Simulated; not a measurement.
**Hematite (α-Fe2O3), band gap**

Reference value: 2.6 eV (measured, temperature not stated, no zero-point or thermal correction, photoemission and inverse photoemission; as tabulated in Parkinson (2016), arXiv:1602.06774).

Task: What do LDA, BLYP, PBE, RPBE, PBE-D3(BJ), PBE-D4, rVV10, PBE+U, r²SCAN, B3LYP (VWN-RPA form), HSE06, PBE0 give, and how far is each from the reference?

Result: 
```tsv
level (code)	value (eV)	cell (Å³/atom)	difference (eV)
LDA	0.34 (indirect)	10.06	-2.26
BLYP	0.48	10.06	-2.12
PBE	0.58	10.06	-2.02
RPBE	0.66	10.06	-1.94
PBE-D3(BJ)	0.54	9.88	-2.06
PBE-D4	0.52	9.80	-2.08
rVV10	0.47	10.11	-2.13
PBE+U	2.39	10.62	-0.21
r²SCAN	1.54	10.06	-1.06
B3LYP (VWN-RPA form)	3.39	10.06	+0.79
HSE06	3.48 (indirect)	10.06	+0.88
PBE0	4.25	10.06	+1.65
```

Closest of the ranked levels: PBE+U (-0.21 eV). Farthest off among them: LDA (-2.26 eV). Of the ranked levels only PBE+U lands within 0.5 eV.

Semilocal Kohn–Sham gaps run low as a rule, and all computed gaps are for a static lattice, while measured ones hold electron–phonon shifts unless said otherwise. Spin-polarised runs: LDA (opposed moments), BLYP (opposed moments), PBE (opposed moments), RPBE (opposed moments), PBE-D3(BJ) (opposed moments), PBE-D4 (opposed moments), rVV10 (opposed moments), PBE+U (opposed moments), r²SCAN (opposed moments), B3LYP (VWN-RPA form) (opposed moments), HSE06 (opposed moments), PBE0 (opposed moments). PBE-D3(BJ), PBE-D4, rVV10, PBE+U: a magnet's gap depends somewhat on the PAW data. PBE-D3(BJ), PBE-D4, rVV10, PBE+U: the gap is read on the k mesh or supercell of the run alone and can be too large. PBE+U: results with U depend on the projectors and the PAW data. PBE+U takes U_eff Fe 5.3 eV. Values are at the measured cell (atoms relaxed with PBEsol); PBE-D3(BJ) at the level's own equilibrium cell; PBE-D4 at the level's own equilibrium cell; rVV10 at the level's own relaxed cell; PBE+U at the level's own equilibrium cell. In the relaxed PBE-D3(BJ) and PBE-D4 cells an interatomic distance lies near a switch of the dispersion term, which can move the cell. Cutoffs and k meshes differ between the levels. The program's density-functional and Hartree–Fock values are scalar-relativistic unless marked +SOC, with PAW data made under PBE.

Differences are worked out from the printed values.

The program is a first-principles code.
